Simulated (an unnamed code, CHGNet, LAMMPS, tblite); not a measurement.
**Zinc-blende ZnTe, equilibrium lattice constant a**

Reference value: 6.104 Å (measured, room temperature, not corrected to a static lattice, our sources range from 6.089 to 6.104; as tabulated in Albrecht et al. (1997), arXiv:cond-mat/9706128).

```
level (code)                      value (Å)
--------------------------------  ---------
BOP CdZnTe_v2.bop.table (LAMMPS)      6.029
GFN1-xTB (tblite)                     6.230
CHGNet 0.3.0                          6.192
PBE (unnamed code)                              ?
PBE-D4 (unnamed code)                       6.084
r²SCAN+SOC (unnamed code)                   6.115
HSE06 (unnamed code)                            ?
```

Problem. What belongs in the gaps?

Solution. 
- PBE (unnamed code), value (Å): 6.179
- HSE06 (unnamed code), value (Å): 6.146

Differences against the reference: BOP CdZnTe_v2.bop.table -1.23 %, GFN1-xTB +2.06 %, CHGNet 0.3.0 +1.44 %, PBE +1.23 %, PBE-D4 -0.33 %, r²SCAN+SOC +0.18 %, HSE06 +0.69 %.

Leaving aside BOP CdZnTe_v2.bop.table (doubt noted below): The reference is not for a static lattice or low temperature, so close values are not ranked against it. Off by more than 1.25 %, or 1.75 % on the side where a correction would as a rule narrow the miss (bounds picked here): GFN1-xTB (+2.06 %), CHGNet 0.3.0 (+1.44 %).

The reference isn't brought to a static lattice, while the calculations are for one, so the differences are not the levels' errors alone. A static lattice is as a rule a little smaller than the measured one.  BOP CdZnTe_v2.bop.table: the potential file covers more elements than this solid holds. GFN1-xTB: the method was fitted mainly to molecules. GFN1-xTB: the run uses a supercell at the zone centre in place of a k mesh. Cutoffs and k meshes differ between the levels. The unnamed code's density-functional and Hartree–Fock values are scalar-relativistic unless marked +SOC, with PAW data made under PBE.

Empirical potentials (BOP CdZnTe_v2.bop.table) are fitted to chosen data: where that held the value shown, agreement is built in, and what lay outside the fit can be far off. Machine-learned potentials (CHGNet 0.3.0) are trained on DFT data: a solid inside that data is no test of them.

Differences are worked out from the printed values.
